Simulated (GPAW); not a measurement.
**HBS (hydrogen boron sulfide), step by step**

Wanted: a geometry optimisation (optB88-vdW/real-space grid), then vibrational wavenumbers (optB88-vdW/real-space grid) of HBS (hydrogen boron sulfide). Input form: an ASE script.

The results are computed with GPAW 26.7.0.

4 further runs of the same task are left out: 1 that didn't finish, 3 set aside as unsound or not needed. Runs told in other sessions of the task aren't counted.

**What was measured.**

From NIST CCCBDB, for the gas: dipole moment 1.3 D.

How close the calculation comes is told below.

## (1) Starting point

HBS: 3 atoms, total charge 0, spin state singlet. As SMILES, `B=S`. The shape is that of a GFN2-xTB optimisation. The run starts from this shape.

Bond lengths: B1–S2 1.592 Å, B1–H3 1.144 Å. Angles: S2–B1–H3 179.9°.

## (2) A structure relaxation at optB88-vdW/real-space grid (scalar-relativistic datasets) (run 1)

Input file relax.py:

```python
from ase import Atoms
from ase.io import write
from ase.optimize import BFGSLineSearch
from gpaw import GPAW

atoms = Atoms('BSH',
    positions=[[ -0.041030,  -0.016100,   0.142540],
               [  0.395320,   0.146510,  -1.379660],
               [ -0.354300,  -0.130410,   1.237110]])
atoms.center(vacuum=5.0)

calculator = GPAW(mode='fd',
                  legacy_gpaw=True,
                  xc={'name': 'optB88-vdW', 'backend': 'libvdwxc'},
                  maxiter=100,
                  h=0.16,
                  txt='-')
atoms.calc = calculator

opt = BFGSLineSearch(atoms, trajectory='mol.traj')
converged = opt.run(fmax=0.05, steps=60)
print('Converged:', converged)
print(f'Final energy = {atoms.get_potential_energy():.5f} eV')
print(f'r(H2-B0): {atoms.get_distance(2, 0):.4f} Ang')
print(f'r(S1-B0) = {atoms.get_distance(1, 0):.4f} Ang')
write('relaxed.xyz', atoms)
```

Started as:

```bash
$ python3 -u relax.py | tee relax.out
```

The program printed (excerpt; [...] marks lines left out):

```text
[...]
    cutoffs:
[...]
  Total Charge: 0.000000
[...]
Number of atoms: 3
[...]
Number of bands in calculation: 9
Number of valence electrons: 10
[...]
iter:   1 hh:mm:ss   -26.834979
[...]
Converged after 19 iterations.
Dipole moment: (-0.071570, -0.026645, 0.248771) |e|*Ang
[...]
Fermi level: -4.87972
[...]
Converged after 16 iterations.
[...]
iter:  16 hh:mm:ss   -25.657357c  -7.99c -5.56c
Converged after 16 iterations.
Dipole moment: (-0.073685, -0.027444, 0.256162) |e|*Ang
Energy contributions relative to reference atoms: (reference = -11539.599627)
Kinetic:        +18.259296
Potential:      -20.018423
External:        +0.000000
XC:             -23.981007
Entropy (-ST):   +0.000000
Local:           +0.082778
SIC:             +0.000000
--------------------------
Free energy:    -25.657357
Extrapolated:   -25.657357
Non-local optB88 correlation energy: 2.445582
Semilocal GGA_X_OPTB88_VDW+LDA_C_PW energy: -108.039921
[...]
 Band  Eigenvalues  Occupancy
    0    -18.26495    2.00000
    1    -11.97637    2.00000
    2     -9.49595    2.00000
    3     -7.47838    2.00000
    4     -7.47822    2.00000
    5     -2.30002    0.00000
    6     -2.29999    0.00000
    7     -0.23458    0.00000
    8      0.12147    0.00000
Fermi level: -4.88912
Gap: 5.178 eV
Transition (v -> c):
[...]
Forces in eV/Ang:
  0 B     0.00557    0.00422   -0.01710
  1 S    -0.01090    0.00488    0.02982
  2 H    -0.00360   -0.00948    0.00171
BFGSLineSearch:    1[  2] hh:mm:ss      -25.657357       0.0321
Converged: True
Final energy = -25.65736 eV
r(H2-B0): 1.1730 Ang
r(S1-B0) = 1.6065 Ang
```

It took 3.1 min on 1 thread of Arm Neoverse V2, shared host; peak memory 1.2 GiB.

After the run. Bond lengths: B1–S2 1.606 Å, B1–H3 1.173 Å. Angles: S2–B1–H3 179.9°.

## (3) Vibrational wavenumbers at optB88-vdW/real-space grid (scalar-relativistic datasets, shape linear) (run 2)

Input file relaxed.xyz:

```xyz
3
Lattice="10.74962 0.0 0.0 0.0 10.27692 0.0 0.0 0.0 12.616769999999999" Properties=species:S:1:pos:R:3:magmoms:R:1:forces:R:3 energy=-25.657356827012585 free_energy=-25.657356827012585 dipole="-0.07368547652877863 -0.027444186799223145 0.25616162193051767" magmom=0.0 pbc="F F F"
B        5.31462849       5.11492886       6.51758715       0.00000000       0.00556717       0.00422364      -0.01709949
S        5.75490568       5.27906437       4.98137010       0.00000000      -0.01090433       0.00487586       0.02981761
H        4.99340321       4.99746038       7.63960606       0.00000000      -0.00359958      -0.00948271       0.00171228
```

Input file vib.py:

```python
from ase.io import read
from ase.thermochemistry import IdealGasThermo
from ase.vibrations import Vibrations
from gpaw import GPAW

molecule = read("relaxed.xyz")

dft = GPAW(mode="fd",
           xc={"name": "optB88-vdW", "backend": "libvdwxc"},
           legacy_gpaw=True,
           h=0.16,
           convergence={"density": 1e-05},
           symmetry="off",
           maxiter=100,
           txt="mol.txt")
molecule.calc = dft

energy = molecule.get_potential_energy()
vib = Vibrations(molecule, delta=0.015)
vib.run()
vib.summary()
freqs = vib.get_frequencies()
zpe = vib.get_zero_point_energy()

thermo = IdealGasThermo(vib_energies=vib.get_energies(), potentialenergy=energy, atoms=molecule, geometry="linear",
                        symmetrynumber=1, spin=0.0, ignore_imag_modes=True)
H = thermo.get_enthalpy(298.15, verbose=False)
S = thermo.get_entropy(298.15, 101325.0, verbose=False)
G = thermo.get_gibbs_energy(temperature=298.15, pressure=101325.0)
```

Started as:

```bash
$ python vib.py
```

The program printed:

```text
---------------------
  #    meV     cm^-1
---------------------
  0    6.6i     53.4i
  1    2.6      21.2
  2   10.0      80.3
  3   11.5      92.9
  4   16.0     129.4
  5   87.6     706.4
  6   89.4     720.9
  7  145.0    1169.5
  8  347.4    2802.4
---------------------
Zero-point energy: 0.355 eV
Enthalpy components at T = 298.15 K:
===============================
Enthalpy components at T = 298.15 K:
===============================
E_pot                -25.657 eV
E_ZPE                  0.335 eV
Cv_trans (0->T)        0.039 eV
Cv_rot (0->T)          0.026 eV
Cv_vib (0->T)          0.006 eV
-------------------------------
U                    -25.252 eV
===============================
(C_v -> C_p)           0.026 eV
-------------------------------
H                    -25.226 eV
===============================

Entropy components at T = 298.15 K and P = 101325.0 Pa:
=================================================
{"":15s}{"S":13s}     {"T*S:13s}
S_trans (1 bar)    0.0016170 eV/K        0.482 eV
S_rot              0.0005845 eV/K        0.174 eV
S_elec             0.0000000 eV/K        0.000 eV
S_vib              0.0000272 eV/K        0.008 eV
S (1 bar -> P)    -0.0000011 eV/K       -0.000 eV
-------------------------------------------------
S                  0.0022276 eV/K        0.664 eV
=================================================

Free energy components at T = 298.15 K and P = 101325.0 Pa:
=======================
    H        -25.226 eV
 -T*S         -0.664 eV
-----------------------
    G        -25.891 eV
=======================
```

mol.txt (excerpt; [...] marks lines left out):

```text
[...]
    cutoffs:
[...]
  Total Charge: 0.000000
[...]
Number of atoms: 3
[...]
Number of bands in calculation: 9
Number of valence electrons: 10
[...]
iter:   1 hh:mm:ss   -26.732522
[...]
Converged after 19 iterations.
Dipole moment: (-0.073687, -0.027444, 0.256165) |e|*Ang
[...]
iter:  16 hh:mm:ss   -25.654754c  -8.17c -5.77c
Converged after 16 iterations.
Dipole moment: (-0.073290, -0.027296, 0.255150) |e|*Ang
Energy contributions relative to reference atoms: (reference = -11539.599627)
Kinetic:        +17.817531
Potential:      -19.690038
External:        +0.000000
XC:             -23.865021
Entropy (-ST):   +0.000000
Local:           +0.082774
SIC:             +0.000000
--------------------------
Free energy:    -25.654754
Extrapolated:   -25.654754
Non-local optB88 correlation energy: 2.444853
Semilocal GGA_X_OPTB88_VDW+LDA_C_PW energy: -107.943552
[...]
 Band  Eigenvalues  Occupancy
    0    -18.26956    2.00000
    1    -11.91900    2.00000
    2     -9.48989    2.00000
    3     -7.48134    2.00000
    4     -7.48118    2.00000
    5     -2.30088    0.00000
    6     -2.30083    0.00000
    7     -0.24083    0.00000
    8      0.09313    0.00000
Fermi level: -4.89103
Gap: 5.180 eV
Transition (v -> c):
[...]
Forces:                                      0.796     0.796   0.1% |
Hamiltonian:                                61.254     0.001   0.0% |
 Atomic:                                     0.658     0.007   0.0% |
  XC Correction:                             0.651     0.651   0.1% |
 Calculate atomic Hamiltonians:              0.020     0.020   0.0% |
 Communicate:                                0.000     0.000   0.0% |
 Hartree integrate/restrict:                 0.238     0.238   0.0% |
 Initialize Hamiltonian:                     0.000     0.000   0.0% |
 Poisson:                                    3.007     0.124   0.0% |
  Communicate from 1D:                       0.314     0.314   0.0% |
  Communicate from 2D:                       0.299     0.299   0.0% |
  Communicate to 1D:                         0.334     0.334   0.0% |
  Communicate to 2D:                         0.317     0.317   0.0% |
  FFT 1D:                                    0.422     0.422   0.0% |
  FFT 2D:                                    1.198     1.198   0.1% |
[...]
Set symmetry:                                0.000     0.000   0.0% |
Other:                                       2.046     2.046   0.2% |
-------------------------------------------------------------------
Total:                                              1029.555 100.0%
Memory usage: 1.26 GiB
```

Run time: 17 min. Hardware: 1 thread of Arm Neoverse V2, shared host; peak memory 1.3 GiB.

## (4) Results

```
                                                                                                  quantity             value
                 run 1, optB88-vdW/real-space grid: energy as printed (from the program's reference atoms)       -25.6574 eV
                                                          run 1, optB88-vdW/real-space grid: dipole moment            1.29 D
                                                            run 1, optB88-vdW/real-space grid: HOMO energy          -7.48 eV
                                                            run 1, optB88-vdW/real-space grid: LUMO energy          -2.30 eV
                                                          run 1, optB88-vdW/real-space grid: HOMO–LUMO gap           5.18 eV
                                             run 2, optB88-vdW/real-space grid: lowest harmonic wavenumber          706 cm⁻¹
                                            run 2, optB88-vdW/real-space grid: highest harmonic wavenumber         2802 cm⁻¹
                                                      run 2, optB88-vdW/real-space grid: zero-point energy       32.3 kJ/mol
run 2, optB88-vdW/real-space grid: ideal-gas entropy at 298.15 K and 101325 Pa (symmetry number 1 as used)  51.4 cal/(mol K)
```

In words: The optimisation (run 1, optB88-vdW/real-space grid) took 1 steps and changed the energy by -0.016 eV. At optB88-vdW/real-space grid: Experiment gives 1.30 D for the dipole moment (NIST CCCBDB), so the computed value is 0.01 D (1.0 %) too low. All 4 modes (run 2, optB88-vdW/real-space grid) are real, so the shape is a minimum at this level.
